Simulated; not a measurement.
# SiH₃+ (triplet): one geometry, many settings at a displaced geometry (v1)

What do other methods and options give for SiH₃+ (triplet) at this geometry, and how long do they take?

Computed with an electronic-structure code, Gaussian basis. Level: the settings change from run to run.

15 further runs of the same task are left out: 2 for a known fault of the program, 3 that didn't finish, 10 set aside as unsound or not needed.

### 1 The system

The geometry is a PBE0/def2-TZVP stationary point (not a proven minimum) with its atoms shifted at random (size 0.040 Å).

4 atoms, charge 1, spin multiplicity 3.

Atoms are counted from 1 here; the program's logs count them from 0.

Bond lengths: Si1–H2 1.512 Å, Si1–H3 1.647 Å, Si1–H4 1.692 Å. Angles: H2–Si1–H3 106.2°, H2–Si1–H4 104.4°, H3–Si1–H4 34.2°.

### 2 BCCD(T) on UHF/def2-mTZVP

in.yaml

```yaml
crystal:
  periodic: [false, false, false]
  atoms:
    - {symbol: Si, position_ang: [0.000303, 0.067411, -0.075832]}
    - {symbol: H, position_ang: [-0.000530, -1.241879, -0.831717]}
    - {symbol: H, position_ang: [0.486755, -0.286833, 1.457456]}
    - {symbol: H, position_ang: [-0.494664, -0.349648, 1.487258]}
basis:
  gaussian: {orbitals: def2-mTZVP, fitting: {mean_field: def2-universal-jkfit}}
total_charge: 1
magnetization: {spin_polarized: true, initial_magnetization: 2}
correlation: {method: bccd_t, electrons: valence}
output: {forces: true}
```

Run with:

```
> dft run in.yaml --threads 1 --pin off --events-out ev --progress --plain --max-ram 2393MiB
```

What it wrote, cut to the lines that bear on the results:

```text
Functional definition: HF
  name "HF"
  cite "Fock, Z. Phys. 61, 126 (1930) doi:10.1007/BF01340294"
  parent pbe
[...]
182 factors; integrals over basis functions are off by at most 6.9e-1 eV
[...]
mean field -7897.52252747 eV, -290.2285997516 hartree, gradient 1.2e-6 eV, S^2 2.003911; 0 other end points of the search recorded, 0 dependent functions left out
5 core orbitals not correlated: weight in the atoms' cores, before any rotation towards them, 1.000 or more for the frozen orbitals, at most 0.000 for the correlated occupied ones
reference -7897.52252747 eV, -290.2285997516 hartree; 4, 2 occupied and 22, 24 virtual orbitals, 182 factors
second order -1.64128709 eV of doubles, -0.00000000 eV of singles
cycle   1  -2.03853097 eV  change   -4.0e-1 eV  update   5.5e-2
[...]
cycle  12  -2.23884969 eV  change    1.8e-6 eV  update   9.9e-7
perturbative correction -0.05128488 eV, -0.0018846846 hartree
[...]
Total energy: -7899.81266205 eV, -290.3127606449 hartree
Atom 0 at     0.000303     0.067411    -0.075832 Å, force    -0.143956    -0.317685    -0.436483 eV/Å
Atom 1 at    -0.000530    -1.241879    -0.831717 Å, force     0.032883     0.336654     0.132533 eV/Å
Atom 2 at     0.486755    -0.286833     1.457456 Å, force    -0.784225    -0.150544     0.328796 eV/Å
Atom 3 at    -0.494664    -0.349648     1.487258 Å, force     0.895297     0.131575    -0.024846 eV/Å
Dipole moment:     0.000082    -0.045958     0.252203 e Å
```

It took 0.69 s on 1 thread of Arm Neoverse V2, shared host.

From the report: ⟨S²⟩ of the determinant 2.004 (pure triplet: 2.00); correlation -2.2901 eV; largest double amplitude 0.04.

### 3 CISD/cc-pVTZ

in.yaml

```yaml
crystal:
  periodic: [false, false, false]
  atoms:
    - {symbol: Si, position_ang: [0.000303, 0.067411, -0.075832]}
    - {symbol: H, position_ang: [-0.000530, -1.241879, -0.831717]}
    - {symbol: H, position_ang: [0.486755, -0.286833, 1.457456]}
    - {symbol: H, position_ang: [-0.494664, -0.349648, 1.487258]}
basis:
  gaussian: {orbitals: cc-pVTZ}
total_charge: 1
magnetization: {spin_polarized: false, initial_magnetization: 2}
correlation: {active_space: {ras: {orbitals: [2, 2, 67], electrons: 6, max_holes: 2, max_particles: 2}, fixed_orbitals: true}}
```

The command is unchanged.

What it wrote:

```text
Functional definition: HF
  name "HF"
  cite "Fock, Z. Phys. 61, 126 (1930) doi:10.1007/BF01340294"
  parent pbe
  exchange = exact_x
  correlation = 0
429 factors; integrals over basis functions are off by at most 1.0e-3 eV
mean field evaluation 1: about -7897.3952 eV, gradient 8.6e0 eV
mean field evaluation 2: about -7897.3994 eV, gradient 8.6e0 eV
mean field evaluation 4: about -7898.1604 eV, gradient 8.3e-1 eV
mean field evaluation 8: about -7898.1752 eV, gradient 3.1e-3 eV
mean field -7898.17521979 eV, -290.2525857520 hartree, gradient 4.8e-6 eV, S^2 2.000000; 0 other end points of the search recorded, 0 dependent functions left out
reference -7898.17521979 eV, -290.2525857520 hartree; 9, 7 occupied and 67, 69 virtual orbitals, 429 factors
state -7901.35851952 eV, -290.3695698591 hartree
Total energy: -7901.35851952 eV, -290.3695698591 hartree
```

Wall time 3.2 s (1 thread of Arm Neoverse V2, shared host); peak memory 0.29 GiB.

From the report: 177,231 determinants.

### 4 NEVPT4(SD)(2,5)/def2-SVP

Edit in.yaml of step 3 so:

```diff
@@ -8,5 +8,6 @@
 basis:
-  gaussian: {orbitals: cc-pVTZ}
+  gaussian: {orbitals: def2-SVP}
 total_charge: 1
 magnetization: {spin_polarized: false, initial_magnetization: 2}
-correlation: {active_space: {ras: {orbitals: [2, 2, 67], electrons: 6, max_holes: 2, max_particles: 2}, fixed_orbitals: true}}
+correlation: {method: fic_nevpt4_sd, electrons: outside_noble_gas, active_space: {window: {electrons: 2, orbitals: 5}}}
+scf: {lower_state_search: light}
```

Same command.

What it wrote:

```text
Functional definition: HF
  name "HF"
  cite "Fock, Z. Phys. 61, 126 (1930) doi:10.1007/BF01340294"
  parent pbe
  exchange = exact_x
  correlation = 0
324 factors; integrals over basis functions are off by at most 9.4e-4 eV
mean field evaluation 1: about -7894.5755 eV, gradient 8.0e0 eV
mean field evaluation 2: about -7894.5756 eV, gradient 8.0e0 eV
mean field evaluation 4: about -7895.2253 eV, gradient 6.5e-1 eV
mean field evaluation 8: about -7895.2346 eV, gradient 1.5e-3 eV
mean field -7895.23461112 eV, -290.1445203764 hartree, gradient 1.3e-6 eV, S^2 2.000000; 0 other end points of the search recorded, 0 dependent functions left out
reference -7895.23461112 eV, -290.1445203764 hartree; 9, 7 occupied and 24, 26 virtual orbitals, 324 factors
state -7895.34311038 eV, -290.1485076507 hartree
state -7895.34311038 eV, -290.1485076507 hartree; corrected -7898.03079091 eV, -290.2472780885 hartree
WARN: 1 active orbitals are nearly empty or full. The corrections depend on them more than the energy does, and are more stable in an active space without them
Total energy: -7898.03079091 eV, -290.2472780885 hartree
```

Run time: 0.57 s. Hardware: 1 thread of Arm Neoverse V2, shared host.

From the report: 25 determinants; active occupations 1.00, 1.00, 0.00, 0.00, 0.00. The report marks this result as in doubt.

### 5 NEVPT2(4,4)/def2-SVP

Edit in.yaml of step 4 so:

```diff
@@ -11,3 +11,3 @@
 magnetization: {spin_polarized: false, initial_magnetization: 2}
-correlation: {method: fic_nevpt4_sd, electrons: outside_noble_gas, active_space: {window: {electrons: 2, orbitals: 5}}}
-scf: {lower_state_search: light}
+correlation: {method: sc_nevpt2, electrons: outside_noble_gas, active_space: {window: {electrons: 4, orbitals: 4}, states: [{multiplicity: 3, weights: [0.5, 0.5, 0.5, 1]}], root: 2}}
+output: {forces: true}
```

Launched as before.

What it wrote, cut to the lines that bear on the results:

```text
Functional definition: HF
  name "HF"
  cite "Fock, Z. Phys. 61, 126 (1930) doi:10.1007/BF01340294"
  parent pbe
[...]
546 factors; integrals over basis functions are off by at most 1.5e-7 eV
[...]
mean field -7895.23462455 eV, -290.1445208698 hartree, gradient 1.3e-6 eV, S^2 2.000000; 0 other end points of the search recorded, 0 dependent functions left out
reference -7895.23462455 eV, -290.1445208698 hartree; 9, 7 occupied and 24, 26 virtual orbitals, 546 factors
state -7895.00894026 eV, -290.1362271254 hartree
state -7890.20839913 eV, -289.9598104927 hartree
state -7888.97762915 eV, -289.9145805301 hartree
state -7888.55207092 eV, -289.8989415536 hartree
state -7895.00894026 eV, -290.1362271254 hartree; corrected -7897.33177023 eV, -290.2215895522 hartree
state -7890.20839913 eV, -289.9598104927 hartree; corrected -7892.57271295 eV, -290.0466974231 hartree
state -7888.97762915 eV, -289.9145805301 hartree; corrected -7891.69268553 eV, -290.0143570118 hartree
state -7888.55207092 eV, -289.8989415536 hartree; corrected -7890.80595102 eV, -289.9817701195 hartree
[...]
Total energy: -7891.69268553 eV, -290.0143570118 hartree
Atom 0 at     0.000303     0.067411    -0.075832 Å, force     0.179623     6.976019     1.326862 eV/Å
Atom 1 at    -0.000530    -1.241879    -0.831717 Å, force    -0.089440    -5.145663    -0.589714 eV/Å
Atom 2 at     0.486755    -0.286833     1.457456 Å, force     0.340813    -0.748029    -0.457370 eV/Å
Atom 3 at    -0.494664    -0.349648     1.487258 Å, force    -0.430997    -1.082327    -0.279778 eV/Å
Dipole moment:    -0.004281    -0.617497     0.160673 e Å
```

It took 0.51 s on 1 thread of Arm Neoverse V2, shared host.

From the report: 36 determinants; active occupations (of the averaged states) 1.74, 0.84, 0.81, 0.60.

### 6 CCSDT(Q)/B on UHF/STO-3G

in.yaml

```yaml
crystal:
  periodic: [false, false, false]
  atoms:
    - {symbol: Si, position_ang: [0.000303, 0.067411, -0.075832]}
    - {symbol: H, position_ang: [-0.000530, -1.241879, -0.831717]}
    - {symbol: H, position_ang: [0.486755, -0.286833, 1.457456]}
    - {symbol: H, position_ang: [-0.494664, -0.349648, 1.487258]}
basis:
  gaussian: {orbitals: STO-3G}
total_charge: 1
magnetization: {spin_polarized: true, initial_magnetization: 2}
correlation: {method: ccsdt_q_b, electrons: outside_noble_gas}
accuracy: high
scf: {lower_state_search: off}
```

The command is unchanged.

What it wrote, cut to the lines that bear on the results:

```text
Functional definition: HF
  name "HF"
  cite "Fock, Z. Phys. 61, 126 (1930) doi:10.1007/BF01340294"
  parent pbe
[...]
181 factors; integrals over basis functions are off by at most 1.2e-8 eV
[...]
mean field -7807.67575342 eV, -286.9267917055 hartree, gradient 2.3e-8 eV, S^2 2.001192; 0 other end points of the search recorded, 0 dependent functions left out
5 core orbitals not correlated: weight in the atoms' cores, before any rotation towards them, 1.000 or more for the frozen orbitals, at most 0.000 for the correlated occupied ones
reference -7807.67575342 eV, -286.9267917055 hartree; 4, 2 occupied and 3, 5 virtual orbitals, 181 factors
second order -0.94845662 eV of doubles, -0.00000000 eV of singles
cycle   1  -1.28674229 eV  change   -3.4e-1 eV  update   5.4e-2
[...]
cycle  22  -1.53059599 eV  change   2.1e-10 eV  update  1.9e-10
perturbative correction -0.00035271 eV, -0.0000129619 hartree
Total energy: -7809.20670212 eV, -286.9830530326 hartree
Checks for a lower state left out: stability, starts, cluster_reference, orbital_swaps, neighbouring_geometries, increment
```

Wall time 0.3 s (1 thread of Arm Neoverse V2, shared host).

From the report: ⟨S²⟩ of the determinant 2.001 (pure triplet: 2.00); correlation -1.5309 eV; T1 0.010; largest double amplitude 0.07.

### 7 CCSDT on UHF/def2-SVPD

Edit in.yaml of step 6 so:

```diff
@@ -8,7 +8,6 @@
 basis:
-  gaussian: {orbitals: STO-3G}
+  gaussian: {orbitals: def2-SVPD}
 total_charge: 1
 magnetization: {spin_polarized: true, initial_magnetization: 2}
-correlation: {method: ccsdt_q_b, electrons: outside_noble_gas}
-accuracy: high
-scf: {lower_state_search: off}
+correlation: {method: ccsdt, electrons: valence}
+scf: {omitted_lower_state_checks: [cluster_reference]}
```

Launched as before.

What it wrote, cut to the lines that bear on the results:

```text
Functional definition: HF
  name "HF"
  cite "Fock, Z. Phys. 61, 126 (1930) doi:10.1007/BF01340294"
  parent pbe
[...]
752 factors; integrals over basis functions are off by at most 2.0e-7 eV
[...]
mean field -7895.39388621 eV, -290.1503736279 hartree, gradient 3.0e-6 eV, S^2 2.006335; 0 other end points of the search recorded, 0 dependent functions left out
5 core orbitals not correlated: weight in the atoms' cores, before any rotation towards them, 1.000 or more for the frozen orbitals, at most 0.000 for the correlated occupied ones
reference -7895.39388621 eV, -290.1503736279 hartree; 4, 2 occupied and 39, 41 virtual orbitals, 752 factors
second order -2.19702388 eV of doubles, -0.00000000 eV of singles
cycle   1  -2.65069950 eV  change   -4.5e-1 eV  update   5.8e-2
[...]
cycle  15  -2.94107343 eV  change    1.5e-8 eV  update   2.3e-7
Total energy: -7898.33495963 eV, -290.2584560827 hartree
Checks for a lower state left out: cluster_reference
```

Wall time 9.5 s (1 thread of Arm Neoverse V2, shared host).

From the report: ⟨S²⟩ of the determinant 2.006 (pure triplet: 2.00); correlation -2.9411 eV; T1 0.018; largest double amplitude 0.04.

### 8 All runs side by side

 † marks a result that the program doubts.

| level | correlated | functions | energy (eV) | time |
| --- | --- | --- | --- | --- |
| BCCD(T) on UHF/def2-mTZVP | valence | 31 | -7899.8127 | 0.69 s |
| CISD/cc-pVTZ | valence | 76 | -7901.3585 | 3.2 s |
| NEVPT4(SD)(2,5)/def2-SVP † | outside noble gas | 33 | -7898.0308 | 0.57 s |
| NEVPT2(4,4)/def2-SVP (excited root 2 of an average) | outside noble gas | 33 | -7891.6927 | 0.51 s |
| CCSDT(Q)/B on UHF/STO-3G | outside noble gas | 12 | -7809.2067 | 0.3 s |
| CCSDT on UHF/def2-SVPD | valence | 48 | -7898.3350 | 9.5 s |

### 9 Results

| quantity | value |
| --- | --- |
| runs | 6 |
| quickest | CCSDT(Q)/B on UHF/STO-3G, 0.3 s |
| slowest | CCSDT on UHF/def2-SVPD, 9.5 s |

What this shows: Total energies in different bases, with other cores or another treatment of relativity can't be set against each other. CCSDT on UHF/def2-SVPD took 32 times as long as CCSDT(Q)/B on UHF/STO-3G; the jobs differ in more than the method.
